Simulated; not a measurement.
In PBEsol in a plane-wave PAW code, CoS₂ in the cubic phase (Pa-3; Co on 4a, S on 8c) relaxes to a = 5.396 Å. Co has 6 nearest neighbours from 2.25 Å (octahedral); S has 4 nearest neighbours from 2.20 Å (tetrahedral). Its formation energy from the elements is -0.52 eV/atom, with no fitted shifts.

Electronic character: metallic (no gap). The magnetic state found is ferromagnetic. The net moment is 0.29 μB per atom.

The bulk modulus is 136 GPa. Bader charges are Co +0.58, S -0.29 e.

Measured, for comparison: ΔH_f (eV/atom) -0.53 [room temperature; 298 K; as given in Amanda Wang, Ryan Kingsbury, Matthew McDermott et al., Scientific Reports (2021), doi:10.1038/s41598-021-94550-5] against -0.52. The calculation is for a static lattice.

The workflow started from an entry of the Crystallography Open Database (COD, 295 K). Whether it is the stable phase at ambient conditions was not checked. Symmetry was held in the PBEsol relaxation; its stability against distortions is not shown here. The final state is ferromagnetic, chosen from 2 collinear starts compared on coarse meshes (ties went to the first, and starts can fall back to one state), not a proven ground state. No Hubbard U is applied. The compound may be a true metal, but semilocal functionals without U, or a wrong spin order, can also close a gap. The references are the lowest solids computed at this level, not always the standard phases.

Potentials: the later of the program's two PAW sets.
